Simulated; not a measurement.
**Mg2+ (doublet): correlated methods under varied settings at distance Mg1–Mg2 = 4.955 Å**

What do other methods and options give for Mg2+ (doublet) at this geometry, and how long do they take?

Method: the settings change from run to run; program: unnamed code, Gaussian basis.

37 further runs of the same task are left out: 32 that didn't finish, 5 set aside as unsound or not needed.

## 1. The geometry

The geometry derives from a PBE0/def2-TZVP stationary point (not a proven minimum). One bond is set to the value named and the two fragments are kept rigid.

2 atoms, charge 1, spin multiplicity 2.

Atoms are counted from 1 here; the program's logs count them from 0.

No contacts short enough for the rule that draws bonds.

## 2. BCCD/STO-3G

The input, in.yaml:

```yaml
crystal:
  periodic: [false, false, false]
  atoms:
    - {symbol: Mg, position_ang: [0.000000, 0.000000, 0.000000]}
    - {symbol: Mg, position_ang: [0.000000, 0.000000, 4.955000]}
basis:
  gaussian: {orbitals: STO-3G, fitting: {mean_field: def2-universal-jkfit}}
total_charge: 1
magnetization: {spin_polarized: false, initial_magnetization: 1}
hamiltonian: {xc: {name: PBE}}
correlation: {method: bccd, electrons: valence}
```

Launch:

```sh
$ dft run in.yaml --threads 1 --pin off --events-out ev --progress --plain --max-ram 2393MiB
```

The log of the run, shortened:

```text
Functional definition: PBE
  name "PBE"
  cite "Perdew, Burke & Ernzerhof, Phys. Rev. Lett. 77, 3865 (1996) doi:10.1103/PhysRevLett.77.3865"
  parent pbe
[...]
224 factors; integrals over basis functions are off by at most 6.5e-3 eV
[...]
mean field -10737.53074290 eV, -394.5969766417 hartree, gradient 3.0e-9 eV, S^2 0.750000; 3 other end points of the search recorded, 0 dependent functions left out
[...]
2 core orbitals not correlated: weight in the atoms' cores, before any rotation towards them, 1.000 or more for the frozen orbitals, at most 0.000 for the correlated occupied ones
reference -10720.37230441 eV, -393.9664156577 hartree; 10, 9 occupied and 6, 7 virtual orbitals, 224 factors
second order -1.71634050 eV of doubles, -0.22321766 eV of singles
cycle   1  -1.76782202 eV  change   -2.5e-1 eV  update   5.6e-2
[...]
cycle  12  -2.14245673 eV  change    3.4e-8 eV  update   5.4e-7
WARN: these amplitudes may be one of several solutions (largest doubles amplitude 0.07, level shift 9.83 eV)
Total energy: -10722.51476114 eV, -394.0451494904 hartree
```

Run time: 1.4 s. Hardware: 1 thread of Arm Neoverse V2, shared host.

From the report: correlation -2.1425 eV; largest double amplitude 0.07. The report flags that the cluster equations may have other roots.

## 3. CCSD on UHF/cc-pVDZ

The input, in.yaml:

```yaml
crystal:
  periodic: [false, false, false]
  atoms:
    - {symbol: Mg, position_ang: [0.000000, 0.000000, 0.000000]}
    - {symbol: Mg, position_ang: [0.000000, 0.000000, 4.955000]}
basis:
  gaussian: {orbitals: cc-pVDZ}
total_charge: 1
magnetization: {spin_polarized: true, initial_magnetization: 1}
correlation: {method: ccsd, electrons: outside_noble_gas, diis_vectors: 4}
output: {forces: true}
```

The command is unchanged.

The log of the run, shortened:

```text
Functional definition: HF
  name "HF"
  cite "Fock, Z. Phys. 61, 126 (1930) doi:10.1007/BF01340294"
  parent pbe
[...]
328 factors; integrals over basis functions are off by at most 3.1e-4 eV
[...]
mean field -10857.00505206 eV, -398.9875765207 hartree, gradient 8.6e-6 eV, S^2 0.931919; 9 other end points of the search recorded, 0 dependent functions left out
determinant -10857.00505206 eV, -398.9875765207 hartree, with singles and doubles -10857.88429726 eV, -399.0198881859 hartree
determinant -10856.27054650 eV, -398.9605839396 hartree, with singles and doubles -10857.34047363 eV, -398.9999030362 hartree
determinant -10853.90436709 eV, -398.8736284499 hartree, with singles and doubles -10855.28882650 eV, -398.9245063947 hartree
determinant -10853.57326547 eV, -398.8614606898 hartree, with singles and doubles -10854.86812531 eV, -398.9090459111 hartree
determinant -10857.00505206 eV, -398.9875765207 hartree, with singles and doubles -10857.88990287 eV, -399.0200941884 hartree
determinant -10856.27054650 eV, -398.9605839396 hartree, with singles and doubles -10857.37898185 eV, -399.0013181871 hartree
10 core orbitals not correlated: weight in the atoms' cores, before any rotation towards them, 1.000 or more for the frozen orbitals, at most 0.000 for the correlated occupied ones
reference -10857.00505206 eV, -398.9875765207 hartree; 2, 1 occupied and 24, 25 virtual orbitals, 328 factors
second order -0.51940892 eV of doubles, -0.00000000 eV of singles
cycle   1  -0.63678904 eV  change   -1.7e-1 eV  update   6.7e-2
[...]
cycle  20  -0.88485158 eV  change    3.2e-8 eV  update   1.3e-7
WARN: these amplitudes may be one of several solutions (largest doubles amplitude 0.11, level shift 1.16 eV)
[...]
Total energy: -10857.88990364 eV, -399.0200942167 hartree
Atom 0 at     0.000000     0.000000     0.000000 Å, force    -0.000000     0.000000     0.322331 eV/Å
Atom 1 at     0.000000     0.000000     4.955000 Å, force     0.000000    -0.000000    -0.322331 eV/Å
Dipole moment:    -0.000000    -0.000000     0.000000 e Å
```

Run time: 1.5 s. Hardware: 1 thread of Arm Neoverse V2, shared host.

From the report: ⟨S²⟩ of the determinant 0.932 (pure doublet: 0.75); correlation -0.8849 eV; T1 0.078; largest double amplitude 0.11. The report flags that the cluster equations may have other roots.

## 4. CCSDT(Q) on UHF/6-31G*

The input, in.yaml:

```yaml
crystal:
  periodic: [false, false, false]
  atoms:
    - {symbol: Mg, position_ang: [0.000000, 0.000000, 0.000000]}
    - {symbol: Mg, position_ang: [0.000000, 0.000000, 4.955000]}
basis:
  gaussian: {orbitals: "6-31G*", point_charges: [{charge: 0.50, position_ang: [3.266, -0.380, 0.280]}]}
total_charge: 1
magnetization: {spin_polarized: true, initial_magnetization: 1}
correlation: {method: ccsdt_q, electrons: outside_noble_gas}
```

Launched as before.

The log of the run, shortened:

```text
Functional definition: HF
  name "HF"
  cite "Fock, Z. Phys. 61, 126 (1930) doi:10.1007/BF01340294"
  parent pbe
[...]
520 factors; integrals over basis functions are off by at most 2.0e-7 eV
[...]
mean field -10855.04582625 eV, -398.9155763004 hartree, gradient 8.1e-6 eV, S^2 0.791114; 13 other end points of the search recorded, 0 dependent functions left out
determinant -10855.04582625 eV, -398.9155763004 hartree, with singles and doubles -10855.95072564 eV, -398.9488307395 hartree
determinant -10853.92318301 eV, -398.8743199223 hartree, with singles and doubles -10854.93450684 eV, -398.9114853876 hartree
determinant -10853.30651856 eV, -398.8516579218 hartree, with singles and doubles -10853.42104722 eV, -398.8558667723 hartree
determinant -10852.76393064 eV, -398.8317181836 hartree, with singles and doubles -10852.89078871 eV, -398.8363801317 hartree
determinant -10852.21889580 eV, -398.8116885226 hartree, with singles and doubles -10852.26743419 eV, -398.8134722753 hartree
determinant -10852.12024275 eV, -398.8080630896 hartree, with singles and doubles -10852.31906146 eV, -398.8153695425 hartree
10 core orbitals not correlated: weight in the atoms' cores, before any rotation towards them, 1.000 or more for the frozen orbitals, at most 0.000 for the correlated occupied ones
reference -10855.04582625 eV, -398.9155763004 hartree; 2, 1 occupied and 26, 27 virtual orbitals, 520 factors
second order -0.57645607 eV of doubles, -0.00000000 eV of singles
cycle   1  -0.74651530 eV  change   -1.7e-1 eV  update   6.5e-2
[...]
cycle  20  -0.90447433 eV  change   -6.4e-8 eV  update   2.9e-7
perturbative correction 0.00000000 eV, 0.0000000000 hartree
Total energy: -10855.95030058 eV, -398.9488151189 hartree
```

Run time: 2.3 s. Hardware: 1 thread of Arm Neoverse V2, shared host.

From the report: ⟨S²⟩ of the determinant 0.791 (pure doublet: 0.75); correlation -0.9045 eV; T1 0.042; largest double amplitude 0.09.

## 5. BCCD on UHF/cc-pVDZ

The input, in.yaml:

```yaml
crystal:
  periodic: [false, false, false]
  atoms:
    - {symbol: Mg, position_ang: [0.000000, 0.000000, 0.000000]}
    - {symbol: Mg, position_ang: [0.000000, 0.000000, 4.955000]}
basis:
  gaussian: {orbitals: cc-pVDZ, point_charges: [{charge: 1.00, position_ang: [3.912, 0.184, -0.060]}]}
total_charge: 1
magnetization: {spin_polarized: true, initial_magnetization: 1}
correlation: {method: bccd, electrons: outside_noble_gas}
scf: {lower_state_search: off}
output: {forces: true}
```

Launched as before.

The log of the run, shortened:

```text
Functional definition: HF
  name "HF"
  cite "Fock, Z. Phys. 61, 126 (1930) doi:10.1007/BF01340294"
  parent pbe
[...]
328 factors; integrals over basis functions are off by at most 3.1e-4 eV
[...]
mean field -10854.87913825 eV, -398.9094506295 hartree, gradient 2.5e-6 eV, S^2 0.761771; 0 other end points of the search recorded, 0 dependent functions left out
10 core orbitals not correlated: weight in the atoms' cores, before any rotation towards them, 1.000 or more for the frozen orbitals, at most 0.000 for the correlated occupied ones
reference -10854.87913825 eV, -398.9094506295 hartree; 2, 1 occupied and 24, 25 virtual orbitals, 328 factors
second order -0.55528105 eV of doubles, -0.00000000 eV of singles
cycle   1  -0.72404966 eV  change   -1.7e-1 eV  update   6.2e-2
[...]
cycle  20  -0.85341202 eV  change    2.2e-8 eV  update   1.3e-7
[...]
Total energy: -10855.73255027 eV, -398.9408129427 hartree
Atom 0 at     0.000000     0.000000     0.000000 Å, force     0.196610     0.009248     0.018611 eV/Å
Atom 1 at     0.000000     0.000000     4.955000 Å, force    -0.122321    -0.005753     0.135183 eV/Å
Dipole moment:    -0.737465    -0.034687     2.051346 e Å
Checks for a lower state left out: starts, cluster_reference, orbital_swaps, neighbouring_geometries, increment
```

Run time: 0.78 s. Hardware: 1 thread of Arm Neoverse V2, shared host.

From the report: ⟨S²⟩ of the determinant 0.762 (pure doublet: 0.75); correlation -0.8534 eV; largest double amplitude 0.10.

## 6. CCSDT(Q)/6-31++G**

The input, in.yaml:

```yaml
crystal:
  periodic: [false, false, false]
  atoms:
    - {symbol: Mg, position_ang: [0.000000, 0.000000, 0.000000]}
    - {symbol: Mg, position_ang: [0.000000, 0.000000, 4.955000]}
basis:
  gaussian: {orbitals: "6-31++G**"}
total_charge: 1
magnetization: {spin_polarized: false, initial_magnetization: 1}
hamiltonian: {xc: {name: PBE}}
correlation: {method: ccsdt_q, electrons: outside_noble_gas}
```

Launched as before.

The log of the run, shortened:

```text
Functional definition: PBE
  name "PBE"
  cite "Perdew, Burke & Ernzerhof, Phys. Rev. Lett. 77, 3865 (1996) doi:10.1103/PhysRevLett.77.3865"
  parent pbe
[...]
633 factors; integrals over basis functions are off by at most 2.1e-7 eV
[...]
mean field -10874.12542246 eV, -399.6167385283 hartree, gradient 5.8e-6 eV, S^2 0.750000; 3 other end points of the search recorded, 0 dependent functions left out
[...]
10 core orbitals not correlated: weight in the atoms' cores, before any rotation towards them, 1.000 or more for the frozen orbitals, at most 0.000 for the correlated occupied ones
reference -10855.87522440 eV, -398.9460561203 hartree; 2, 1 occupied and 34, 35 virtual orbitals, 633 factors
second order -0.76763359 eV of doubles, -0.12992724 eV of singles
cycle   1  -0.93116560 eV  change   -2.7e-1 eV  update   7.4e-2
[...]
cycle  18  -1.22686675 eV  change   -4.1e-8 eV  update   5.2e-8
perturbative correction 0.00000000 eV, 0.0000000000 hartree
WARN: these amplitudes may be one of several solutions (largest doubles amplitude 0.12, level shift 3.78 eV)
Total energy: -10857.10209115 eV, -398.9911426418 hartree
```

It took 9.5 s on 1 thread of Arm Neoverse V2, shared host.

From the report: correlation -1.2269 eV; T1 0.057; largest double amplitude 0.12. The orbitals are Kohn-Sham ones, so correlation energy and T1 don't compare with those on Hartree-Fock orbitals. The report flags that the cluster equations may have other roots.

## 7. CCSDT(Q)/def2-SVPD

in.yaml, as its differences from that of step 6:

```diff
@@ -6,6 +6,7 @@
 basis:
-  gaussian: {orbitals: "6-31++G**"}
+  gaussian: {orbitals: def2-SVPD}
 total_charge: 1
 magnetization: {spin_polarized: false, initial_magnetization: 1}
-hamiltonian: {xc: {name: PBE}}
+hamiltonian: {xc: {name: PBE0}}
 correlation: {method: ccsdt_q, electrons: outside_noble_gas}
+accuracy: high
```

Same command.

The log of the run, shortened:

```text
Functional definition: PBE0
  name "PBE0"
  cite "Adamo & Barone, J. Chem. Phys. 110, 6158 (1999) doi:10.1063/1.478522"
  cite "Perdew, Burke & Ernzerhof, Phys. Rev. Lett. 77, 3865 (1996) doi:10.1103/PhysRevLett.77.3865"
  parent pbe
[...]
664 factors; integrals over basis functions are off by at most 3.1e-9 eV
[...]
mean field -10871.81261206 eV, -399.5317443139 hartree, gradient 2.8e-9 eV, S^2 0.750000; 5 other end points of the search recorded, 0 dependent functions left out
[...]
10 core orbitals not correlated: weight in the atoms' cores, before any rotation towards them, 1.000 or more for the frozen orbitals, at most 0.000 for the correlated occupied ones
reference -10852.75496530 eV, -398.8313887134 hartree; 2, 1 occupied and 30, 31 virtual orbitals, 664 factors
second order -0.69929895 eV of doubles, -0.09672303 eV of singles
cycle   1  -0.85429353 eV  change   -2.7e-1 eV  update   7.8e-2
[...]
cycle  26  -1.16299661 eV  change   1.5e-10 eV  update  1.4e-10
perturbative correction 0.00000000 eV, 0.0000000000 hartree
WARN: these amplitudes may be one of several solutions (largest doubles amplitude 0.12, level shift 3.51 eV)
Total energy: -10853.91796191 eV, -398.8741280503 hartree
```

It took 11 s on 1 thread of Arm Neoverse V2, shared host.

From the report: correlation -1.1630 eV; T1 0.058; largest double amplitude 0.12. The orbitals are Kohn-Sham ones, so correlation energy and T1 don't compare with those on Hartree-Fock orbitals. The report flags that the cluster equations may have other roots.

## 8. NEVPT4(SD)(1,7)/STO-3G

The input, in.yaml:

```yaml
crystal:
  periodic: [false, false, false]
  atoms:
    - {symbol: Mg, position_ang: [0.000000, 0.000000, 0.000000]}
    - {symbol: Mg, position_ang: [0.000000, 0.000000, 4.955000]}
basis:
  gaussian: {orbitals: STO-3G}
total_charge: 1
magnetization: {spin_polarized: false, initial_magnetization: 1}
correlation: {method: fic_nevpt4_sd, electrons: outside_noble_gas, active_space: {window: {electrons: 1, orbitals: 7}}}
```

Same command.

The log of the run:

```text
Functional definition: HF
  name "HF"
  cite "Fock, Z. Phys. 61, 126 (1930) doi:10.1007/BF01340294"
  parent pbe
  exchange = exact_x
  correlation = 0
164 factors; integrals over basis functions are off by at most 5.9e-5 eV
mean field evaluation 1: about -10720.5810 eV, gradient 8.1e-1 eV
mean field evaluation 2: about -10720.5823 eV, gradient 8.4e-1 eV
mean field evaluation 4: about -10720.5869 eV, gradient 2.1e-2 eV
mean field evaluation 8: about -10720.5870 eV, gradient 1.4e-7 eV
mean field evaluation 16: about -10720.5903 eV, gradient 2.1e0 eV
mean field evaluation 32: about -10720.5869 eV, gradient 4.2e-3 eV
mean field evaluation 64: about -10720.6051 eV, gradient 1.2e-1 eV
mean field -10720.60920848 eV, -393.9751217219 hartree, gradient 2.7e-6 eV, S^2 0.750000; 8 other end points of the search recorded, 0 dependent functions left out
reference -10720.58701400 eV, -393.9743060896 hartree; 12, 11 occupied and 6, 7 virtual orbitals, 164 factors
state -10720.60920848 eV, -393.9751217219 hartree
state -10720.60920848 eV, -393.9751217219 hartree; corrected -10721.42548722 eV, -394.0051194121 hartree
Total energy: -10721.42548722 eV, -394.0051194121 hartree
```

It took 0.54 s on 1 thread of Arm Neoverse V2, shared host.

From the report: 3 determinants; active occupations 1.00, 0.00, 0.00, 0.00, 0.00, 0.00, 0.00.

## 9. CASCI(3,2)/pcseg-2

The input, in.yaml:

```yaml
crystal:
  periodic: [false, false, false]
  atoms:
    - {symbol: Mg, position_ang: [0.000000, 0.000000, 0.000000]}
    - {symbol: Mg, position_ang: [0.000000, 0.000000, 4.955000]}
basis:
  gaussian: {orbitals: pcseg-2}
total_charge: 1
magnetization: {spin_polarized: false, initial_magnetization: 1}
correlation: {active_space: {window: {electrons: 3, orbitals: 2}, fixed_orbitals: true}}
```

Launched as before.

The log of the run:

```text
Functional definition: HF
  name "HF"
  cite "Fock, Z. Phys. 61, 126 (1930) doi:10.1007/BF01340294"
  parent pbe
  exchange = exact_x
  correlation = 0
334 factors; integrals over basis functions are off by at most 3.7e-4 eV
mean field evaluation 1: about -10856.5088 eV, gradient 1.4e0 eV
mean field evaluation 2: about -10856.5120 eV, gradient 1.4e0 eV
mean field evaluation 4: about -10856.5509 eV, gradient 5.0e-2 eV
mean field evaluation 8: about -10856.5512 eV, gradient 1.6e-6 eV
mean field evaluation 16: about -10856.6336 eV, gradient 1.9e-1 eV
mean field evaluation 32: about -10855.9381 eV, gradient 1.9e0 eV
mean field evaluation 64: about -10850.1570 eV, gradient 9.0e0 eV
mean field -10856.63494339 eV, -398.9739752781 hartree, gradient 1.8e-6 eV, S^2 0.750000; 10 other end points of the search recorded, 0 dependent functions left out
reference -10856.63494339 eV, -398.9739752781 hartree; 12, 11 occupied and 26, 27 virtual orbitals, 334 factors
state -10856.63494339 eV, -398.9739752781 hartree
Total energy: -10856.63494339 eV, -398.9739752781 hartree
```

It took 0.27 s on 1 thread of Arm Neoverse V2, shared host.

From the report: 2 determinants; active occupations 2.00, 1.00. With so small a space the active step adds no correlation: the energy is the mean field's.

## 10. MRCISD+Q(3,6)/6-31++G**

The input, in.yaml:

```yaml
crystal:
  periodic: [false, false, false]
  atoms:
    - {symbol: Mg, position_ang: [0.000000, 0.000000, 0.000000]}
    - {symbol: Mg, position_ang: [0.000000, 0.000000, 4.955000]}
basis:
  gaussian: {orbitals: "6-31++G**"}
total_charge: 1
magnetization: {spin_polarized: false, initial_magnetization: 1}
correlation: {method: fic_mrcisd_q, electrons: outside_noble_gas, active_space: {window: {electrons: 3, orbitals: 6}}}
accuracy: high
```

The command is unchanged.

The log of the run, shortened:

```text
Functional definition: HF
  name "HF"
  cite "Fock, Z. Phys. 61, 126 (1930) doi:10.1007/BF01340294"
  parent pbe
[...]
681 factors; integrals over basis functions are off by at most 3.9e-9 eV
[...]
mean field -10856.19986753 eV, -398.9579865350 hartree, gradient 4.4e-8 eV, S^2 0.750000; 8 other end points of the search recorded, 0 dependent functions left out
reference -10856.12156958 eV, -398.9551091387 hartree; 12, 11 occupied and 34, 35 virtual orbitals, 681 factors
state -10857.04119698 eV, -398.9889048221 hartree
contracted CI cycle   1: correlation 0.00000000 eV, 0.0000000000 hartree, residual 1.38e0 eV
contracted CI cycle   2: correlation -0.09207252 eV, -0.0033836025 hartree, residual 4.22e-1 eV
contracted CI cycle   3: correlation -0.10195348 eV, -0.0037467214 hartree, residual 1.37e-1 eV
contracted CI cycle   4: correlation -0.10280388 eV, -0.0037779729 hartree, residual 4.09e-2 eV
contracted CI cycle   5: correlation -0.10287392 eV, -0.0037805468 hartree, residual 1.11e-2 eV
contracted CI cycle   6: correlation -0.10287907 eV, -0.0037807361 hartree, residual 2.84e-3 eV
contracted CI cycle   7: correlation -0.10287945 eV, -0.0037807499 hartree, residual 9.39e-4 eV
contracted CI cycle   8: correlation -0.10287949 eV, -0.0037807514 hartree, residual 2.63e-4 eV
contracted CI cycle   9: correlation -0.10287949 eV, -0.0037807515 hartree, residual 6.95e-5 eV
contracted CI cycle  10: correlation -0.10287949 eV, -0.0037807515 hartree, residual 2.40e-5 eV
state -10857.04119698 eV, -398.9889048221 hartree; corrected -10857.14487016 eV, -398.9927147414 hartree
Total energy: -10857.14487016 eV, -398.9927147414 hartree
```

It took 4.8 s on 1 thread of Arm Neoverse V2, shared host.

From the report: 32 determinants; active occupations 1.86, 1.00, 0.06, 0.04, 0.04, 0.01.

## 11. The runs in one table

 † marks a result that the program doubts.

```
                                         level         correlated  functions  energy (eV)    time
               BCCD/STO-3G (on PBE orbitals) †            valence         18  -10722.5148   1.4 s
                         CCSD on UHF/cc-pVDZ †  outside noble gas         36  -10857.8899   1.5 s
CCSDT(Q) on UHF/6-31G* (beside a point charge)  outside noble gas         38  -10855.9503   2.3 s
   BCCD on UHF/cc-pVDZ (beside a point charge)  outside noble gas         36  -10855.7326  0.78 s
        CCSDT(Q)/6-31++G** (on PBE orbitals) †  outside noble gas         46  -10857.1021   9.5 s
       CCSDT(Q)/def2-SVPD (on PBE0 orbitals) †  outside noble gas         42  -10853.9180    11 s
                        NEVPT4(SD)(1,7)/STO-3G  outside noble gas         18  -10721.4255  0.54 s
                            CASCI(3,2)/pcseg-2                            38  -10856.6349  0.27 s
                       MRCISD+Q(3,6)/6-31++G**  outside noble gas         46  -10857.1449   4.8 s
```

## 12. Summary of results

| quantity | value |
| --- | --- |
| runs | 9 |
| quickest | CASCI(3,2)/pcseg-2, 0.27 s |
| slowest | CCSDT(Q)/def2-SVPD (on PBE0 orbitals) †, 11 s |

Total energies in different bases, with other cores or another treatment of relativity can't be set against each other. CCSDT(Q)/def2-SVPD (on PBE0 orbitals) † took 39 times as long as CASCI(3,2)/pcseg-2; the jobs differ in more than the method.
